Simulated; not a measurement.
# SiPNH (quartet): one geometry, many settings at a displaced geometry (v1), part 2 of 2

Gaussian basis; the settings change from run to run. The steps go on from the part before.

### Step 8. CCSDT(Q) on ROHF/STO-3G

File in.yaml:

```yaml
crystal:
  periodic: [false, false, false]
  atoms:
    - {symbol: N, position_ang: [-0.018634, -0.665346, 1.935945]}
    - {symbol: Si, position_ang: [-0.019468, 0.397138, 0.631329]}
    - {symbol: P, position_ang: [0.028496, -0.118927, -1.479849]}
    - {symbol: H, position_ang: [-0.074281, 1.834523, 0.981314]}
basis:
  gaussian: {orbitals: STO-3G}
magnetization: {spin_polarized: false, initial_magnetization: 3}
correlation: {method: ccsdt_q, electrons: outside_noble_gas}
output: {forces: true}
```

The run is started by

```console
> dft run in.yaml --threads 1 --pin off --events-out ev --progress --plain --max-ram 2393MiB
```

Log:

```text
Functional definition: HF
  name "HF"
  cite "Fock, Z. Phys. 61, 126 (1930) doi:10.1007/BF01340294"
  parent pbe
  exchange = exact_x
  correlation = 0
421 factors; integrals over basis functions are off by at most 2.8e-8 eV
mean field evaluation 1: about -18406.1029 eV, gradient 3.6e1 eV
mean field evaluation 2: about -18406.1196 eV, gradient 3.6e1 eV
mean field evaluation 4: about -18411.8678 eV, gradient 1.6e1 eV
mean field evaluation 8: about -18413.9883 eV, gradient 5.2e-1 eV
mean field evaluation 16: about -18406.0929 eV, gradient 3.6e1 eV
mean field evaluation 32: about -18409.5308 eV, gradient 5.9e0 eV
mean field evaluation 64: about -18411.8350 eV, gradient 1.2e-4 eV
mean field evaluation 96: about -18409.7364 eV, gradient 5.9e-1 eV
mean field evaluation 128: about -18409.8864 eV, gradient 1.5e1 eV
mean field evaluation 160: about -18411.8367 eV, gradient 2.0e-2 eV
mean field evaluation 192: about -18410.8716 eV, gradient 1.5e-3 eV
mean field evaluation 224: about -18410.2727 eV, gradient 9.7e-1 eV
mean field -18413.98816135 eV, -676.7015834801 hartree, gradient 6.7e-7 eV, S^2 3.750000; 5 other end points of the search recorded, 0 dependent functions left out
mean field evaluation 256: about -18415.7221 eV, gradient 2.2e-1 eV
mean field evaluation 288: about -18408.2665 eV, gradient 5.6e0 eV
mean field evaluation 320: about -18410.9521 eV, gradient 4.8e0 eV
determinant -18413.98816135 eV, -676.7015834801 hartree, with singles and doubles -18418.27360920 eV, -676.8590707837 hartree
determinant -18413.56329800 eV, -676.6859700398 hartree, with singles and doubles -18418.20597319 eV, -676.8565852065 hartree
determinant -18413.33288684 eV, -676.6775025861 hartree, with singles and doubles -18418.27454959 eV, -676.8591053424 hartree
determinant -18411.84014351 eV, -676.6226452806 hartree, with singles and doubles -18414.45642717 eV, -676.7187919315 hartree
determinant -18411.83504699 eV, -676.6224579870 hartree, with singles and doubles -18414.80729697 eV, -676.7316861590 hartree
determinant -18410.87161547 eV, -676.5870525316 hartree, with singles and doubles -18413.32428328 eV, -676.6771864112 hartree
determinant -18413.98816135 eV, -676.7015834801 hartree, with singles and doubles -18418.29386370 eV, -676.8598151229 hartree
determinant -18413.56329800 eV, -676.6859700398 hartree, with singles and doubles -18418.29854381 eV, -676.8599871140 hartree
determinant -18413.33288684 eV, -676.6775025861 hartree, with singles and doubles -18418.29118613 eV, -676.8597167242 hartree
mean field evaluation 352: about -18413.9882 eV, gradient 9.4e-5 eV
determinant -18413.39642762 eV, -676.6798376667 hartree, with singles and doubles -18418.28050781 eV, -676.8593243033 hartree
determinant -18413.39642762 eV, -676.6798376667 hartree, with singles and doubles -18418.29255201 eV, -676.8597669193 hartree
unrestricted determinant -18415.71827457 eV, -676.7651639682 hartree, S^2 4.4082
11 core orbitals not correlated: weight in the atoms' cores, before any rotation towards them, 1.000 or more for the frozen orbitals, at most 0.000 for the correlated occupied ones
reference -18413.98816135 eV, -676.7015834801 hartree; 9, 6 occupied and 4, 7 virtual orbitals, 421 factors
second order -3.09909303 eV of doubles, -0.10095635 eV of singles
cycle   1  -3.62865835 eV  change   -4.2e-1 eV  update   1.3e-1
cycle   2  -4.00301425 eV  change   -3.7e-1 eV  update   7.1e-2
cycle   3  -4.32685379 eV  change   -3.2e-1 eV  update   4.9e-2
cycle   4  -4.37143865 eV  change   -4.5e-2 eV  update   2.5e-2
cycle   5  -4.38614525 eV  change   -1.5e-2 eV  update   1.8e-2
cycle   6  -4.40040083 eV  change   -1.4e-2 eV  update   9.8e-3
cycle   7  -4.40651041 eV  change   -6.1e-3 eV  update   6.8e-3
cycle   8  -4.40962520 eV  change   -3.1e-3 eV  update   4.5e-3
cycle   9  -4.41857902 eV  change   -9.0e-3 eV  update   2.9e-3
cycle  10  -4.42090590 eV  change   -2.3e-3 eV  update   1.6e-3
cycle  11  -4.42076301 eV  change    1.4e-4 eV  update   8.3e-4
cycle  12  -4.42099182 eV  change   -2.3e-4 eV  update   5.2e-4
cycle  13  -4.42099224 eV  change   -4.2e-7 eV  update   3.4e-4
cycle  14  -4.42125237 eV  change   -2.6e-4 eV  update   2.2e-4
cycle  15  -4.42128589 eV  change   -3.4e-5 eV  update   1.2e-4
cycle  16  -4.42119726 eV  change    8.9e-5 eV  update   7.1e-5
cycle  17  -4.42116557 eV  change    3.2e-5 eV  update   4.6e-5
cycle  18  -4.42112064 eV  change    4.5e-5 eV  update   3.1e-5
cycle  19  -4.42109807 eV  change    2.3e-5 eV  update   2.3e-5
cycle  20  -4.42110553 eV  change   -7.5e-6 eV  update   1.5e-5
cycle  21  -4.42111601 eV  change   -1.0e-5 eV  update   1.0e-5
cycle  22  -4.42112634 eV  change   -1.0e-5 eV  update   6.7e-6
cycle  23  -4.42113318 eV  change   -6.8e-6 eV  update   4.5e-6
cycle  24  -4.42113471 eV  change   -1.5e-6 eV  update   3.1e-6
cycle  25  -4.42113588 eV  change   -1.2e-6 eV  update   2.3e-6
cycle  26  -4.42113661 eV  change   -7.3e-7 eV  update   1.6e-6
cycle  27  -4.42113774 eV  change   -1.1e-6 eV  update   1.1e-6
cycle  28  -4.42113866 eV  change   -9.2e-7 eV  update   6.6e-7
perturbative correction -0.01145051 eV, -0.0004207985 hartree
the calculation of the forces begins
Total energy: -18418.42075052 eV, -676.8644781275 hartree
Atom 0 at    -0.018634    -0.665346     1.935945 Å, force     0.002589    -1.141261     1.426329 eV/Å
Atom 1 at    -0.019468     0.397138     0.631329 Å, force    -0.021839     1.631527    -1.549270 eV/Å
Atom 2 at     0.028496    -0.118927    -1.479849 Å, force    -0.001408     0.016993     0.186120 eV/Å
Atom 3 at    -0.074281     1.834523     0.981314 Å, force     0.020657    -0.507258    -0.063179 eV/Å
Dipole moment:     0.002687     0.203580    -0.365930 e Å
```

Run time: 58 s. Hardware: 1 thread of Intel Xeon at 2.50GHz, shared host; peak memory 0.58 GiB.

From the report: correlation -4.4326 eV; T1 0.059; largest double amplitude 0.23.

### Step 9. BCCD on ROHF/cc-pVDZ

in.yaml, as its differences from that of step 8:

```diff
@@ -8,5 +8,5 @@
 basis:
-  gaussian: {orbitals: STO-3G}
+  gaussian: {orbitals: cc-pVDZ}
 magnetization: {spin_polarized: false, initial_magnetization: 3}
-correlation: {method: ccsdt_q, electrons: outside_noble_gas}
+correlation: {method: bccd, electrons: outside_noble_gas}
 output: {forces: true}
```

Same command.

Log:

```text
Functional definition: HF
  name "HF"
  cite "Fock, Z. Phys. 61, 126 (1930) doi:10.1007/BF01340294"
  parent pbe
  exchange = exact_x
  correlation = 0
555 factors; integrals over basis functions are off by at most 1.0e-3 eV
mean field evaluation 1: about -18620.2223 eV, gradient 3.9e1 eV
mean field evaluation 2: about -18620.2273 eV, gradient 3.9e1 eV
mean field evaluation 4: about -18625.6044 eV, gradient 2.0e1 eV
mean field evaluation 8: about -18628.2818 eV, gradient 6.1e-1 eV
mean field evaluation 16: about -18628.2911 eV, gradient 2.8e-6 eV
mean field evaluation 32: about -18628.1839 eV, gradient 1.6e0 eV
mean field evaluation 64: about -18624.0247 eV, gradient 8.7e0 eV
mean field evaluation 96: about -18627.4614 eV, gradient 1.8e0 eV
mean field evaluation 128: about -18627.0352 eV, gradient 1.0e-1 eV
mean field evaluation 160: about -18627.0250 eV, gradient 4.5e0 eV
mean field evaluation 192: about -18626.2899 eV, gradient 3.0e-1 eV
mean field evaluation 224: about -18626.7149 eV, gradient 2.0e0 eV
mean field evaluation 256: about -18625.5008 eV, gradient 4.4e0 eV
mean field evaluation 288: about -18624.9186 eV, gradient 4.2e-3 eV
mean field evaluation 320: about -18627.0345 eV, gradient 2.2e-2 eV
mean field evaluation 352: about -18626.3428 eV, gradient 3.2e0 eV
mean field evaluation 384: about -18624.1199 eV, gradient 9.7e0 eV
mean field evaluation 416: about -18622.0467 eV, gradient 2.9e0 eV
mean field evaluation 448: about -18623.3393 eV, gradient 8.4e-1 eV
mean field evaluation 480: about -18622.8777 eV, gradient 7.0e0 eV
mean field evaluation 512: about -18624.9252 eV, gradient 1.4e0 eV
mean field evaluation 544: about -18621.8223 eV, gradient 2.4e0 eV
mean field evaluation 576: about -18618.2410 eV, gradient 3.2e1 eV
mean field -18628.33205713 eV, -684.5785763627 hartree, gradient 1.8e-6 eV, S^2 3.750000; 16 other end points of the search recorded, 0 dependent functions left out
mean field evaluation 608: about -18622.5039 eV, gradient 3.1e1 eV
mean field evaluation 640: about -18625.6403 eV, gradient 4.6e0 eV
determinant -18628.33205713 eV, -684.5785763627 hartree, with singles and doubles -18637.94064934 eV, -684.9316856132 hartree
determinant -18628.29112100 eV, -684.5770719876 hartree, with singles and doubles -18638.02125643 eV, -684.9346478694 hartree
determinant -18627.97790353 eV, -684.5655614577 hartree, with singles and doubles -18638.03613104 eV, -684.9351945009 hartree
determinant -18627.24202159 eV, -684.5385182952 hartree, with singles and doubles -18636.05024375 eV, -684.8622144891 hartree
determinant -18627.03455944 eV, -684.5308942020 hartree, with singles and doubles -18636.26401351 eV, -684.8700703829 hartree
determinant -18626.28921036 eV, -684.5035031283 hartree, with singles and doubles -18636.00451078 eV, -684.8605338335 hartree
determinant -18625.21480716 eV, -684.4640195389 hartree, with singles and doubles -18635.20887856 eV, -684.8312948888 hartree
determinant -18624.91858060 eV, -684.4531334137 hartree, with singles and doubles -18633.77342737 eV, -684.7785430307 hartree
determinant -18628.33205713 eV, -684.5785763627 hartree, with singles and doubles -18638.01185417 eV, -684.9343023426 hartree
determinant -18628.29112100 eV, -684.5770719876 hartree, with singles and doubles -18638.04053294 eV, -684.9353562678 hartree
determinant -18627.97790353 eV, -684.5655614577 hartree, with singles and doubles -18638.04123853 eV, -684.9353821980 hartree
11 core orbitals not correlated: weight in the atoms' cores, before any rotation towards them, 1.000 or more for the frozen orbitals, at most 0.000 for the correlated occupied ones
reference -18628.29112100 eV, -684.5770719876 hartree; 9, 6 occupied and 35, 38 virtual orbitals, 555 factors
second order -8.34176024 eV of doubles, -0.17944284 eV of singles
cycle   1  -9.71139832 eV  change    3.8e-2 eV  update   5.0e-2
cycle   2  -9.76628188 eV  change   -5.5e-2 eV  update   2.3e-2
cycle   3  -9.76820645 eV  change   -1.9e-3 eV  update   1.4e-2
cycle   4  -9.75733920 eV  change    1.1e-2 eV  update   1.0e-2
cycle   5  -9.76442098 eV  change   -7.1e-3 eV  update   7.2e-3
cycle   6  -9.76130696 eV  change    3.1e-3 eV  update   4.3e-3
cycle   7  -9.76056379 eV  change    7.4e-4 eV  update   2.4e-3
cycle   8  -9.76113794 eV  change   -5.7e-4 eV  update   1.5e-3
cycle   9  -9.76038256 eV  change    7.6e-4 eV  update   9.1e-4
cycle  10  -9.76018305 eV  change    2.0e-4 eV  update   4.2e-4
cycle  11  -9.76030092 eV  change   -1.2e-4 eV  update   2.3e-4
cycle  12  -9.76024915 eV  change    5.2e-5 eV  update   1.3e-4
cycle  13  -9.76034067 eV  change   -9.2e-5 eV  update   9.3e-5
cycle  14  -9.76033693 eV  change    3.7e-6 eV  update   6.5e-5
cycle  15  -9.76034222 eV  change   -5.3e-6 eV  update   4.2e-5
cycle  16  -9.76036432 eV  change   -2.2e-5 eV  update   2.7e-5
cycle  17  -9.76035008 eV  change    1.4e-5 eV  update   1.6e-5
cycle  18  -9.76034921 eV  change    8.7e-7 eV  update   8.5e-6
cycle  19  -9.76034800 eV  change    1.2e-6 eV  update   4.6e-6
cycle  20  -9.76034603 eV  change    2.0e-6 eV  update   2.6e-6
cycle  21  -9.76034546 eV  change    5.7e-7 eV  update   1.5e-6
cycle  22  -9.76034525 eV  change    2.0e-7 eV  update   7.3e-7
cycle  23  -9.76034493 eV  change    3.2e-7 eV  update   3.3e-7
the calculation of the forces begins
Total energy: -18638.05146593 eV, -684.9357580479 hartree
Atom 0 at    -0.018634    -0.665346     1.935945 Å, force     0.008814    -0.630439     0.652049 eV/Å
Atom 1 at    -0.019468     0.397138     0.631329 Å, force    -0.023593     0.602399    -0.279902 eV/Å
Atom 2 at     0.028496    -0.118927    -1.479849 Å, force     0.015021    -0.149839    -0.401251 eV/Å
Atom 3 at    -0.074281     1.834523     0.981314 Å, force    -0.000241     0.177880     0.029103 eV/Å
Dipole moment:    -0.000256     0.303535    -0.339469 e Å
```

Run time: 59 s. Hardware: 1 thread of Intel Xeon at 2.50GHz, shared host; peak memory 0.25 GiB.

From the report: correlation -9.7603 eV; largest double amplitude 0.09.

### Step 10. BCCD on ROHF/cc-pVDZ

in.yaml, as its differences from that of step 9:

```diff
@@ -11,2 +11,2 @@
 correlation: {method: bccd, electrons: outside_noble_gas}
-output: {forces: true}
+accuracy: high
```

Same command.

Log:

```text
Functional definition: HF
  name "HF"
  cite "Fock, Z. Phys. 61, 126 (1930) doi:10.1007/BF01340294"
  parent pbe
  exchange = exact_x
  correlation = 0
1173 factors; integrals over basis functions are off by at most 3.4e-9 eV
mean field evaluation 1: about -18620.2139 eV, gradient 3.9e1 eV
mean field evaluation 2: about -18620.2256 eV, gradient 3.9e1 eV
mean field evaluation 4: about -18625.6100 eV, gradient 2.0e1 eV
mean field evaluation 8: about -18628.2798 eV, gradient 6.0e-1 eV
mean field evaluation 16: about -18628.2912 eV, gradient 1.9e-8 eV
mean field evaluation 32: about -18628.1849 eV, gradient 1.3e0 eV
mean field evaluation 64: about -18625.3235 eV, gradient 2.3e0 eV
mean field evaluation 96: about -18627.0931 eV, gradient 8.1e0 eV
mean field evaluation 128: about -18628.2912 eV, gradient 5.4e-4 eV
mean field evaluation 160: about -18624.1496 eV, gradient 4.3e0 eV
mean field evaluation 192: about -18626.0090 eV, gradient 4.2e0 eV
mean field evaluation 224: about -18626.5655 eV, gradient 2.1e0 eV
mean field evaluation 256: about -18621.9975 eV, gradient 1.8e-1 eV
mean field evaluation 288: about -18624.9240 eV, gradient 2.5e-1 eV
mean field evaluation 320: about -18627.2413 eV, gradient 6.8e-1 eV
mean field evaluation 352: about -18628.3318 eV, gradient 8.4e-2 eV
mean field evaluation 384: about -18621.9044 eV, gradient 2.4e1 eV
mean field evaluation 416: about -18623.0042 eV, gradient 1.1e1 eV
mean field evaluation 448: about -18618.5555 eV, gradient 3.2e1 eV
mean field evaluation 480: about -18623.3366 eV, gradient 6.9e-3 eV
mean field evaluation 512: about -18622.3683 eV, gradient 2.2e1 eV
mean field evaluation 544: about -18624.9187 eV, gradient 8.1e-4 eV
mean field evaluation 576: about -18621.2340 eV, gradient 1.1e-1 eV
mean field evaluation 608: about -18627.9780 eV, gradient 2.3e-4 eV
mean field -18628.33215295 eV, -684.5785798840 hartree, gradient 3.1e-8 eV, S^2 3.750000; 16 other end points of the search recorded, 0 dependent functions left out
mean field evaluation 640: about -18627.4642 eV, gradient 1.3e-1 eV
mean field evaluation 672: about -18629.3917 eV, gradient 1.9e-1 eV
determinant -18628.33215295 eV, -684.5785798840 hartree, with singles and doubles -18637.94073453 eV, -684.9316887440 hartree
determinant -18628.29121271 eV, -684.5770753579 hartree, with singles and doubles -18638.02133783 eV, -684.9346508606 hartree
determinant -18627.97799825 eV, -684.5655649389 hartree, with singles and doubles -18638.03621238 eV, -684.9351974903 hartree
determinant -18627.24212598 eV, -684.5385221315 hartree, with singles and doubles -18636.05034437 eV, -684.8622181871 hartree
determinant -18627.03465651 eV, -684.5308977691 hartree, with singles and doubles -18636.26410126 eV, -684.8700736079 hartree
determinant -18626.28930621 eV, -684.5035066508 hartree, with singles and doubles -18636.00465156 eV, -684.8605390073 hartree
determinant -18625.21490612 eV, -684.4640231759 hartree, with singles and doubles -18635.20897105 eV, -684.8312982880 hartree
determinant -18624.91869556 eV, -684.4531376387 hartree, with singles and doubles -18633.77323574 eV, -684.7785359882 hartree
determinant -18628.33215295 eV, -684.5785798840 hartree, with singles and doubles -18638.01193610 eV, -684.9343053535 hartree
determinant -18628.29121271 eV, -684.5770753579 hartree, with singles and doubles -18638.04061436 eV, -684.9353592602 hartree
determinant -18627.97799825 eV, -684.5655649389 hartree, with singles and doubles -18638.04132012 eV, -684.9353851961 hartree
11 core orbitals not correlated: weight in the atoms' cores, before any rotation towards them, 1.000 or more for the frozen orbitals, at most 0.000 for the correlated occupied ones
reference -18628.29121271 eV, -684.5770753579 hartree; 9, 6 occupied and 35, 38 virtual orbitals, 1173 factors
second order -8.34178203 eV of doubles, -0.17944183 eV of singles
cycle   1  -9.71138724 eV  change    3.8e-2 eV  update   5.0e-2
cycle   2  -9.76627082 eV  change   -5.5e-2 eV  update   2.3e-2
cycle   3  -9.76819640 eV  change   -1.9e-3 eV  update   1.4e-2
cycle   4  -9.75732983 eV  change    1.1e-2 eV  update   1.0e-2
cycle   5  -9.76441124 eV  change   -7.1e-3 eV  update   7.2e-3
cycle   6  -9.76129771 eV  change    3.1e-3 eV  update   4.3e-3
cycle   7  -9.76055405 eV  change    7.4e-4 eV  update   2.4e-3
cycle   8  -9.76112758 eV  change   -5.7e-4 eV  update   1.5e-3
cycle   9  -9.76037187 eV  change    7.6e-4 eV  update   9.1e-4
cycle  10  -9.76017281 eV  change    2.0e-4 eV  update   4.2e-4
cycle  11  -9.76029077 eV  change   -1.2e-4 eV  update   2.3e-4
cycle  12  -9.76023900 eV  change    5.2e-5 eV  update   1.3e-4
cycle  13  -9.76033021 eV  change   -9.1e-5 eV  update   9.3e-5
cycle  14  -9.76032668 eV  change    3.5e-6 eV  update   6.5e-5
cycle  15  -9.76033215 eV  change   -5.5e-6 eV  update   4.2e-5
cycle  16  -9.76035427 eV  change   -2.2e-5 eV  update   2.7e-5
cycle  17  -9.76034044 eV  change    1.4e-5 eV  update   1.6e-5
cycle  18  -9.76033898 eV  change    1.5e-6 eV  update   8.4e-6
cycle  19  -9.76033811 eV  change    8.7e-7 eV  update   4.6e-6
cycle  20  -9.76033586 eV  change    2.3e-6 eV  update   2.6e-6
cycle  21  -9.76033556 eV  change    3.0e-7 eV  update   1.5e-6
cycle  22  -9.76033526 eV  change    3.1e-7 eV  update   7.5e-7
cycle  23  -9.76033519 eV  change    6.3e-8 eV  update   3.3e-7
cycle  24  -9.76033510 eV  change    9.9e-8 eV  update   2.0e-7
cycle  25  -9.76033515 eV  change   -5.0e-8 eV  update   1.2e-7
cycle  26  -9.76033517 eV  change   -2.2e-8 eV  update   9.1e-8
cycle  27  -9.76033523 eV  change   -6.3e-8 eV  update   2.1e-7
cycle  28  -9.76033527 eV  change   -3.7e-8 eV  update   1.2e-7
cycle  29  -9.76033519 eV  change    7.5e-8 eV  update   9.5e-8
cycle  30  -9.76033513 eV  change    6.0e-8 eV  update   6.4e-8
cycle  31  -9.76033512 eV  change    8.0e-9 eV  update   3.1e-8
cycle  32  -9.76033512 eV  change    2.0e-9 eV  update   1.4e-8
cycle  33  -9.76033513 eV  change   -4.4e-9 eV  update   7.8e-9
cycle  34  -9.76033513 eV  change  -6.9e-10 eV  update   4.7e-9
cycle  35  -9.76033513 eV  change  -7.6e-10 eV  update   3.1e-9
cycle  36  -9.76033513 eV  change   6.7e-10 eV  update   2.1e-9
cycle  37  -9.76033513 eV  change  -5.5e-10 eV  update   1.3e-9
Total energy: -18638.05154784 eV, -684.9357610581 hartree
```

It took 78 s on 1 thread of Intel Xeon at 2.50GHz, shared host; peak memory 0.32 GiB.

From the report: correlation -9.7603 eV; largest double amplitude 0.09.

### Step 11. The runs in one table

 † marks a result that the program doubts.

```
                                                       level         correlated  functions  energy (eV)   time
CCSD(T)/cc-pVDZ (beside a point charge, on B3LYP orbitals) †  outside noble gas         55  -18638.4472   17 s
                                                  HF/cc-pVDZ                            55  -18628.3321  7.5 s
                                                 CISD/STO-3G  outside noble gas         24  -18417.9048  1.6 s
                                         MP2 on ROHF/cc-pVDZ            valence         55  -18636.2795   11 s
                                     CCSD(T) on ROHF/cc-pVDZ  outside noble gas         55  -18638.4623   46 s
                                     BCCD(T) on UHF/def2-SVP  outside noble gas         55  -18631.4494   28 s
                                     CCSDT(Q) on ROHF/STO-3G  outside noble gas         24  -18418.4208   58 s
                                        BCCD on ROHF/cc-pVDZ  outside noble gas         55  -18638.0515   59 s
                                        BCCD on ROHF/cc-pVDZ  outside noble gas         55  -18638.0515   78 s
```

### Step 12. Summary of results

The summary covers parts 1 to 2.

```
quantity                       value
    runs                           9
quickest          CISD/STO-3G, 1.6 s
 slowest  BCCD on ROHF/cc-pVDZ, 78 s
```

What this shows: Total energies in different bases, with other cores or another treatment of relativity can't be set against each other. BCCD on ROHF/cc-pVDZ took 50 times as long as CISD/STO-3G; the jobs differ in more than the method.
